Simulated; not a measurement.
**Work function of some bcc solids**

Method: LDA (PAW). References are measured values at room or unstated temperature, uncorrected, so that the deviations hold thermal and zero-point effects besides the level's error.

Values in eV.

```csv
solid,reference,LDA,deviation (eV)
bcc W (111),4.47†,4.43,-0.040
bcc Ta (110),4.74†,4.97,+0.23
bcc W (110),5.25†,5.07,-0.18
bcc Mo (111),4.52†,4.28,-0.24
bcc Fe (100),4.75†,4.41,-0.34
bcc Mo (110),4.95†,4.86,-0.090
bcc W (211),4.76†,4.60,-0.16
bcc Nb (110),4.63†,4.76,+0.13
bcc W (100),4.65†,4.41,-0.24
bcc Nb (111),4.08†,4.13,+0.050
bcc Mo (211),4.36†,4.40,+0.040
```

Over these 11 values the mean deviation is -0.076 eV, the mean absolute deviation 0.16 eV (median 0.16 eV), and the largest deviation bcc Fe (100) at -0.34 eV; the value is below the reference in 7 of 11 cases. The Fe value isn't a safe measure of LDA: its relaxed slab came out higher in surface energy than the unrelaxed one (3.45 against 3.42 J/m²), which relaxation within one electronic state can't do, so the run probably ended in a higher magnetic state. The means above include it. Without Fe, the largest deviations are those of bcc Mo (111) and bcc W (100), at -0.24 eV each.

Spin–orbit coupling is left out, also for the solids with elements from indium on (bcc W, bcc Ta); its size isn't shown.

† marks references with one source in our tables, § those from which another value on file, of any temperature, differs by over 15 %.

Differences are worked out from the printed values.

Each level is taken at its own relaxed cell. The program's density-functional and Hartree–Fock values are scalar-relativistic unless marked +SOC, with PAW data made under PBE.

Not in this set, of the bcc surfaces with a reference value in our tables and a result at some level: 4 for a run that failed a test (LDA); 2 for a magnetic order that the level lost (LDA); 1 for no value at LDA (not run, a failed fit, an unstable or unbound cell, or a value held back for tests). These can be a level's worst cases. Values held back for tests aren't counted. Layered and molecular crystals are counted apart. The metals Ce to Yb are counted apart.

References as tabulated in Tran et al. (2019), arXiv:1902.07811.

The program is an electronic-structure code.
